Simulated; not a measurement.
# BSiH2 (doublet): PBE, BLYP, r2SCAN, B97M-V, PBE0, B3LYP, wB97M-V, B2PLYP over vertical spin and charge gaps, def2-QZVPP, part 2 of 3

Gaussian basis; def2-QZVPP, all electrons in the functionals, frozen cores in the correlation of double hybrids and RPA. The steps go on from the part before.

## (14) B97M-V, charge 0, doublet

Input file in.yaml:

```yaml
crystal:
  periodic: [false, false, false]
  atoms:
    - {symbol: Si, position_ang: [0.000000, 0.000000, 0.634524]}
    - {symbol: B, position_ang: [0.000000, 0.000000, -1.290679]}
    - {symbol: H, position_ang: [0.000000, -1.025810, -1.918468]}
    - {symbol: H, position_ang: [0.000000, 1.025810, -1.918468]}
basis:
  gaussian: {orbitals: "def2-QZVPP.json"}
magnetization: {spin_polarized: true, initial_magnetization: 1}
hamiltonian: {xc: {name: B97M-V}}
```

Launch:

```bash
$ dft run in.yaml --threads 2 --pin off --events-out ev --progress --plain --max-ram 23808MiB --backend cuda --devices 0, --max-vram 18GiB
```

Standard output (excerpt; [...] marks lines left out):

```text
Functional definition: B97M-V
  name "B97M-V"
  cite "Mardirossian & Head-Gordon, J. Chem. Phys. 142, 074111 (2015) doi:10.1063/1.4907719"
  cite "Becke, J. Chem. Phys. 107, 8554 (1997) doi:10.1063/1.475007"
  cite "Vydrov & Van Voorhis, J. Chem. Phys. 133, 244103 (2010) doi:10.1063/1.3521275"
  # Of w^i u^j: cxij and so on, Table III.
[...]
  gx(w, u) = cx00 + cx01*u + cx02*u^2 + (cx10 + cx11*u)*w
[...]
  gos(w, u) = cos00 + cos01*u + cos03*u^3 + cos10*w + cos32*w^3*u^2
[...]
      + integral(e_c_pw_mod_opposite_spin*gos(b97_w_opposite, b97_u_opposite)) + vv10(b, c)
678 factors; their error is unknown
[...]
mean field -8582.20332689 eV, -315.3901550369 hartree, gradient 2.0e-5 eV, S^2 0.754678; 1 other end points of the search recorded, 0 dependent functions left out
reference -8582.20338928 eV, -315.3901573296 hartree; 11, 10 occupied and 176, 177 virtual orbitals, 678 factors
Total energy: -8582.20338928 eV, -315.3901573296 hartree
```

Run time: 2 s. Hardware: 1 × H100 (card shared with other runs) with 2 threads of AMD EPYC 7R13, shared host; peak host memory 0.86 GiB.

From the report: ⟨S²⟩ of the determinant 0.755 (pure doublet: 0.75).

## (15) B97M-V, charge 0, quartet

in.yaml, as its differences from that of step 14:

```diff
@@ -9,3 +9,3 @@
   gaussian: {orbitals: "def2-QZVPP.json"}
-magnetization: {spin_polarized: true, initial_magnetization: 1}
+magnetization: {spin_polarized: true, initial_magnetization: 3}
 hamiltonian: {xc: {name: B97M-V}}
```

Launched as before.

Standard output (excerpt; [...] marks lines left out):

```text
Functional definition: B97M-V
  name "B97M-V"
  cite "Mardirossian & Head-Gordon, J. Chem. Phys. 142, 074111 (2015) doi:10.1063/1.4907719"
  cite "Becke, J. Chem. Phys. 107, 8554 (1997) doi:10.1063/1.475007"
  cite "Vydrov & Van Voorhis, J. Chem. Phys. 133, 244103 (2010) doi:10.1063/1.3521275"
  # Of w^i u^j: cxij and so on, Table III.
[...]
  gx(w, u) = cx00 + cx01*u + cx02*u^2 + (cx10 + cx11*u)*w
[...]
  gos(w, u) = cos00 + cos01*u + cos03*u^3 + cos10*w + cos32*w^3*u^2
[...]
      + integral(e_c_pw_mod_opposite_spin*gos(b97_w_opposite, b97_u_opposite)) + vv10(b, c)
678 factors; their error is unknown
[...]
mean field -8580.84286657 eV, -315.3401590423 hartree, gradient 2.1e-5 eV, S^2 3.753656; 0 other end points of the search recorded, 0 dependent functions left out
reference -8580.84293142 eV, -315.3401614253 hartree; 12, 9 occupied and 175, 178 virtual orbitals, 678 factors
Total energy: -8580.84293142 eV, -315.3401614253 hartree
```

It took 2 s on 1 × H100 (card shared with other runs) with 2 threads of AMD EPYC 7R13, shared host; peak host memory 0.86 GiB.

From the report: ⟨S²⟩ of the determinant 3.754 (pure quartet: 3.75).

From charge 0, doublet: +131.3 kJ/mol.

## (16) B97M-V, charge 1, singlet

in.yaml, as its differences from that of step 15:

```diff
@@ -9,3 +9,4 @@
   gaussian: {orbitals: "def2-QZVPP.json"}
-magnetization: {spin_polarized: true, initial_magnetization: 3}
+total_charge: 1
+magnetization: {spin_polarized: true, initial_magnetization: 0}
 hamiltonian: {xc: {name: B97M-V}}
```

Same command.

Standard output (excerpt; [...] marks lines left out):

```text
Functional definition: B97M-V
  name "B97M-V"
  cite "Mardirossian & Head-Gordon, J. Chem. Phys. 142, 074111 (2015) doi:10.1063/1.4907719"
  cite "Becke, J. Chem. Phys. 107, 8554 (1997) doi:10.1063/1.475007"
  cite "Vydrov & Van Voorhis, J. Chem. Phys. 133, 244103 (2010) doi:10.1063/1.3521275"
  # Of w^i u^j: cxij and so on, Table III.
[...]
  gx(w, u) = cx00 + cx01*u + cx02*u^2 + (cx10 + cx11*u)*w
[...]
  gos(w, u) = cos00 + cos01*u + cos03*u^3 + cos10*w + cos32*w^3*u^2
[...]
      + integral(e_c_pw_mod_opposite_spin*gos(b97_w_opposite, b97_u_opposite)) + vv10(b, c)
678 factors; their error is unknown
[...]
mean field -8573.56433019 eV, -315.0726777639 hartree, gradient 2.9e-5 eV, S^2 0.202907; 14 other end points of the search recorded, 0 dependent functions left out
reference -8573.56438961 eV, -315.0726799474 hartree; 10, 10 occupied and 177, 177 virtual orbitals, 678 factors
Total energy: -8573.56438961 eV, -315.0726799474 hartree
```

Wall time 7 s (1 × H100 (card shared with other runs) with 2 threads of AMD EPYC 7R13, shared host); peak host memory 0.89 GiB.

From the report: ⟨S²⟩ of the determinant 0.203 (pure singlet: 0.00).

From charge 0, doublet: +833.5 kJ/mol.

## (17) B97M-V, charge 1, triplet

in.yaml, as its differences from that of step 16:

```diff
@@ -10,3 +10,3 @@
 total_charge: 1
-magnetization: {spin_polarized: true, initial_magnetization: 0}
+magnetization: {spin_polarized: true, initial_magnetization: 2}
 hamiltonian: {xc: {name: B97M-V}}
```

Same command.

Standard output (excerpt; [...] marks lines left out):

```text
Functional definition: B97M-V
  name "B97M-V"
  cite "Mardirossian & Head-Gordon, J. Chem. Phys. 142, 074111 (2015) doi:10.1063/1.4907719"
  cite "Becke, J. Chem. Phys. 107, 8554 (1997) doi:10.1063/1.475007"
  cite "Vydrov & Van Voorhis, J. Chem. Phys. 133, 244103 (2010) doi:10.1063/1.3521275"
  # Of w^i u^j: cxij and so on, Table III.
[...]
  gx(w, u) = cx00 + cx01*u + cx02*u^2 + (cx10 + cx11*u)*w
[...]
  gos(w, u) = cos00 + cos01*u + cos03*u^3 + cos10*w + cos32*w^3*u^2
[...]
      + integral(e_c_pw_mod_opposite_spin*gos(b97_w_opposite, b97_u_opposite)) + vv10(b, c)
678 factors; their error is unknown
[...]
mean field -8573.06262020 eV, -315.0542402618 hartree, gradient 8.0e-5 eV, S^2 2.004687; 3 other end points of the search recorded, 0 dependent functions left out
reference -8573.06268560 eV, -315.0542426652 hartree; 11, 9 occupied and 176, 178 virtual orbitals, 678 factors
Total energy: -8573.06268560 eV, -315.0542426652 hartree
```

Wall time 2.1 s (1 × H100 (card shared with other runs) with 2 threads of AMD EPYC 7R13, shared host); peak host memory 0.86 GiB.

From the report: ⟨S²⟩ of the determinant 2.005 (pure triplet: 2.00).

From charge 0, doublet: +881.9 kJ/mol.

## (18) PBE0, charge 0, doublet

in.yaml, as its differences from that of step 17:

```diff
@@ -9,4 +9,4 @@
   gaussian: {orbitals: "def2-QZVPP.json"}
-total_charge: 1
-magnetization: {spin_polarized: true, initial_magnetization: 2}
-hamiltonian: {xc: {name: B97M-V}}
+magnetization: {spin_polarized: true, initial_magnetization: 1}
+hamiltonian: {xc: {name: PBE0}}
+output: {orbitals: {seedname: orbitals}}
```

Launched as before.

Standard output (excerpt; [...] marks lines left out):

```text
Functional definition: PBE0
  name "PBE0"
  cite "Adamo & Barone, J. Chem. Phys. 110, 6158 (1999) doi:10.1063/1.478522"
  cite "Perdew, Burke & Ernzerhof, Phys. Rev. Lett. 77, 3865 (1996) doi:10.1103/PhysRevLett.77.3865"
  parent pbe
[...]
698 factors; their error is unknown
[...]
mean field -8579.43173092 eV, -315.2883007636 hartree, gradient 3.7e-6 eV, S^2 0.755343; 4 other end points of the search recorded, 0 dependent functions left out
reference -8579.43176346 eV, -315.2883019596 hartree; 11, 10 occupied and 176, 177 virtual orbitals, 698 factors
Total energy: -8579.43176346 eV, -315.2883019596 hartree
```

Run time: 1.8 s. Hardware: 1 × H100 (card shared with other runs) with 2 threads of AMD EPYC 7R13, shared host; peak host memory 0.83 GiB.

From the report: ⟨S²⟩ of the determinant 0.755 (pure doublet: 0.75).

## (19) PBE0, charge 0, quartet

in.yaml, as its differences from that of step 18:

```diff
@@ -9,3 +9,3 @@
   gaussian: {orbitals: "def2-QZVPP.json"}
-magnetization: {spin_polarized: true, initial_magnetization: 1}
+magnetization: {spin_polarized: true, initial_magnetization: 3}
 hamiltonian: {xc: {name: PBE0}}
```

Same command.

Standard output (excerpt; [...] marks lines left out):

```text
Functional definition: PBE0
  name "PBE0"
  cite "Adamo & Barone, J. Chem. Phys. 110, 6158 (1999) doi:10.1063/1.478522"
  cite "Perdew, Burke & Ernzerhof, Phys. Rev. Lett. 77, 3865 (1996) doi:10.1103/PhysRevLett.77.3865"
  parent pbe
[...]
698 factors; their error is unknown
[...]
mean field -8578.24696736 eV, -315.2447615058 hartree, gradient 3.6e-5 eV, S^2 3.751625; 0 other end points of the search recorded, 0 dependent functions left out
reference -8578.24700156 eV, -315.2447627626 hartree; 12, 9 occupied and 175, 178 virtual orbitals, 698 factors
Total energy: -8578.24700156 eV, -315.2447627626 hartree
```

Wall time 1.5 s (1 × H100 (card shared with other runs) with 2 threads of AMD EPYC 7R13, shared host); peak host memory 0.81 GiB.

From the report: ⟨S²⟩ of the determinant 3.752 (pure quartet: 3.75).

From charge 0, doublet: +114.3 kJ/mol.

## (20) PBE0, charge 1, singlet

in.yaml, as its differences from that of step 19:

```diff
@@ -9,3 +9,4 @@
   gaussian: {orbitals: "def2-QZVPP.json"}
-magnetization: {spin_polarized: true, initial_magnetization: 3}
+total_charge: 1
+magnetization: {spin_polarized: true, initial_magnetization: 0}
 hamiltonian: {xc: {name: PBE0}}
```

The command is unchanged.

Standard output (excerpt; [...] marks lines left out):

```text
Functional definition: PBE0
  name "PBE0"
  cite "Adamo & Barone, J. Chem. Phys. 110, 6158 (1999) doi:10.1063/1.478522"
  cite "Perdew, Burke & Ernzerhof, Phys. Rev. Lett. 77, 3865 (1996) doi:10.1103/PhysRevLett.77.3865"
  parent pbe
[...]
698 factors; their error is unknown
[...]
mean field -8570.82210247 eV, -314.9719027541 hartree, gradient 1.1e-5 eV, S^2 0.448668; 6 other end points of the search recorded, 0 dependent functions left out
reference -8570.82213391 eV, -314.9719039094 hartree; 10, 10 occupied and 177, 177 virtual orbitals, 698 factors
Total energy: -8570.82213391 eV, -314.9719039094 hartree
```

It took 2.4 s on 1 × H100 (card shared with other runs) with 2 threads of AMD EPYC 7R13, shared host; peak host memory 0.81 GiB.

From the report: ⟨S²⟩ of the determinant 0.449 (pure singlet: 0.00).

From charge 0, doublet: +830.7 kJ/mol.

## (21) PBE0, charge 1, triplet

in.yaml, as its differences from that of step 20:

```diff
@@ -10,3 +10,3 @@
 total_charge: 1
-magnetization: {spin_polarized: true, initial_magnetization: 0}
+magnetization: {spin_polarized: true, initial_magnetization: 2}
 hamiltonian: {xc: {name: PBE0}}
```

Same command.

Standard output (excerpt; [...] marks lines left out):

```text
Functional definition: PBE0
  name "PBE0"
  cite "Adamo & Barone, J. Chem. Phys. 110, 6158 (1999) doi:10.1063/1.478522"
  cite "Perdew, Burke & Ernzerhof, Phys. Rev. Lett. 77, 3865 (1996) doi:10.1103/PhysRevLett.77.3865"
  parent pbe
[...]
698 factors; their error is unknown
[...]
mean field -8570.40158635 eV, -314.9564490715 hartree, gradient 2.0e-5 eV, S^2 2.005891; 1 other end points of the search recorded, 0 dependent functions left out
reference -8570.40162005 eV, -314.9564503100 hartree; 11, 9 occupied and 176, 178 virtual orbitals, 698 factors
Total energy: -8570.40162005 eV, -314.9564503100 hartree
```

Wall time 1.4 s (1 × H100 (card shared with other runs) with 2 threads of AMD EPYC 7R13, shared host); peak host memory 0.81 GiB.

From the report: ⟨S²⟩ of the determinant 2.006 (pure triplet: 2.00).

From charge 0, doublet: +871.3 kJ/mol.

## (22) B3LYP, charge 0, doublet

in.yaml, as its differences from that of step 21:

```diff
@@ -9,5 +9,3 @@
   gaussian: {orbitals: "def2-QZVPP.json"}
-total_charge: 1
-magnetization: {spin_polarized: true, initial_magnetization: 2}
-hamiltonian: {xc: {name: PBE0}}
-output: {orbitals: {seedname: orbitals}}
+magnetization: {spin_polarized: true, initial_magnetization: 1}
+hamiltonian: {xc: {name: B3LYP}}
```

Launched as before.

Standard output (excerpt; [...] marks lines left out):

```text
Functional definition: B3LYP
  name "B3LYP"
  cite "Stephens, Devlin, Chabalowski & Frisch, J. Phys. Chem. 98, 11623 (1994) doi:10.1021/j100096a001"
  cite "Becke, Phys. Rev. A 38, 3098 (1988) doi:10.1103/PhysRevA.38.3098"
  cite "Lee, Yang & Parr, Phys. Rev. B 37, 785 (1988) doi:10.1103/PhysRevB.37.785"
  cite "Vosko, Wilk & Nusair, Can. J. Phys. 58, 1200 (1980) doi:10.1139/p80-159"
[...]
693 factors; their error is unknown
[...]
mean field -8584.68753707 eV, -315.4814480772 hartree, gradient 3.9e-5 eV, S^2 0.753452; 3 other end points of the search recorded, 0 dependent functions left out
reference -8584.68776106 eV, -315.4814563085 hartree; 11, 10 occupied and 176, 177 virtual orbitals, 693 factors
Total energy: -8584.68776106 eV, -315.4814563085 hartree
```

Run time: 1.7 s. Hardware: 1 × H100 (card shared with other runs) with 2 threads of AMD EPYC 7R13, shared host; peak host memory 0.81 GiB.

From the report: ⟨S²⟩ of the determinant 0.753 (pure doublet: 0.75).

## (23) B3LYP, charge 0, quartet

in.yaml, as its differences from that of step 22:

```diff
@@ -9,3 +9,3 @@
   gaussian: {orbitals: "def2-QZVPP.json"}
-magnetization: {spin_polarized: true, initial_magnetization: 1}
+magnetization: {spin_polarized: true, initial_magnetization: 3}
 hamiltonian: {xc: {name: B3LYP}}
```

Same command.

Standard output (excerpt; [...] marks lines left out):

```text
Functional definition: B3LYP
  name "B3LYP"
  cite "Stephens, Devlin, Chabalowski & Frisch, J. Phys. Chem. 98, 11623 (1994) doi:10.1021/j100096a001"
  cite "Becke, Phys. Rev. A 38, 3098 (1988) doi:10.1103/PhysRevA.38.3098"
  cite "Lee, Yang & Parr, Phys. Rev. B 37, 785 (1988) doi:10.1103/PhysRevB.37.785"
  cite "Vosko, Wilk & Nusair, Can. J. Phys. 58, 1200 (1980) doi:10.1139/p80-159"
[...]
693 factors; their error is unknown
[...]
mean field -8583.27948391 eV, -315.4297030778 hartree, gradient 3.9e-5 eV, S^2 3.751565; 0 other end points of the search recorded, 0 dependent functions left out
reference -8583.27970426 eV, -315.4297111756 hartree; 12, 9 occupied and 175, 178 virtual orbitals, 693 factors
Total energy: -8583.27970426 eV, -315.4297111756 hartree
```

It took 1.4 s on 1 × H100 (card shared with other runs) with 2 threads of AMD EPYC 7R13, shared host; peak host memory 0.81 GiB.

From the report: ⟨S²⟩ of the determinant 3.752 (pure quartet: 3.75).

From charge 0, doublet: +135.9 kJ/mol.

## (24) B3LYP, charge 1, singlet

in.yaml, as its differences from that of step 23:

```diff
@@ -9,3 +9,4 @@
   gaussian: {orbitals: "def2-QZVPP.json"}
-magnetization: {spin_polarized: true, initial_magnetization: 3}
+total_charge: 1
+magnetization: {spin_polarized: true, initial_magnetization: 0}
 hamiltonian: {xc: {name: B3LYP}}
```

Launched as before.

Standard output (excerpt; [...] marks lines left out):

```text
Functional definition: B3LYP
  name "B3LYP"
  cite "Stephens, Devlin, Chabalowski & Frisch, J. Phys. Chem. 98, 11623 (1994) doi:10.1021/j100096a001"
  cite "Becke, Phys. Rev. A 38, 3098 (1988) doi:10.1103/PhysRevA.38.3098"
  cite "Lee, Yang & Parr, Phys. Rev. B 37, 785 (1988) doi:10.1103/PhysRevB.37.785"
  cite "Vosko, Wilk & Nusair, Can. J. Phys. 58, 1200 (1980) doi:10.1139/p80-159"
[...]
693 factors; their error is unknown
[...]
mean field -8576.12418700 eV, -315.1667507664 hartree, gradient 2.9e-5 eV, S^2 0.273147; 5 other end points of the search recorded, 0 dependent functions left out
reference -8576.12440725 eV, -315.1667588607 hartree; 10, 10 occupied and 177, 177 virtual orbitals, 693 factors
Total energy: -8576.12440725 eV, -315.1667588607 hartree
```

Run time: 2 s. Hardware: 1 × H100 (card shared with other runs) with 2 threads of AMD EPYC 7R13, shared host; peak host memory 0.83 GiB.

From the report: ⟨S²⟩ of the determinant 0.273 (pure singlet: 0.00).

From charge 0, doublet: +826.2 kJ/mol.

## (25) B3LYP, charge 1, triplet

in.yaml, as its differences from that of step 24:

```diff
@@ -10,3 +10,3 @@
 total_charge: 1
-magnetization: {spin_polarized: true, initial_magnetization: 0}
+magnetization: {spin_polarized: true, initial_magnetization: 2}
 hamiltonian: {xc: {name: B3LYP}}
```

The command is unchanged.

Standard output (excerpt; [...] marks lines left out):

```text
Functional definition: B3LYP
  name "B3LYP"
  cite "Stephens, Devlin, Chabalowski & Frisch, J. Phys. Chem. 98, 11623 (1994) doi:10.1021/j100096a001"
  cite "Becke, Phys. Rev. A 38, 3098 (1988) doi:10.1103/PhysRevA.38.3098"
  cite "Lee, Yang & Parr, Phys. Rev. B 37, 785 (1988) doi:10.1103/PhysRevB.37.785"
  cite "Vosko, Wilk & Nusair, Can. J. Phys. 58, 1200 (1980) doi:10.1139/p80-159"
[...]
693 factors; their error is unknown
[...]
mean field -8575.57530052 eV, -315.1465795605 hartree, gradient 1.9e-5 eV, S^2 2.004221; 1 other end points of the search recorded, 0 dependent functions left out
reference -8575.57551813 eV, -315.1465875576 hartree; 11, 9 occupied and 176, 178 virtual orbitals, 693 factors
Total energy: -8575.57551813 eV, -315.1465875576 hartree
```

Run time: 1.4 s. Hardware: 1 × H100 (card shared with other runs) with 2 threads of AMD EPYC 7R13, shared host; peak host memory 0.81 GiB.

From the report: ⟨S²⟩ of the determinant 2.004 (pure triplet: 2.00).

From charge 0, doublet: +879.2 kJ/mol.

(Continued in part 3 of 3.)
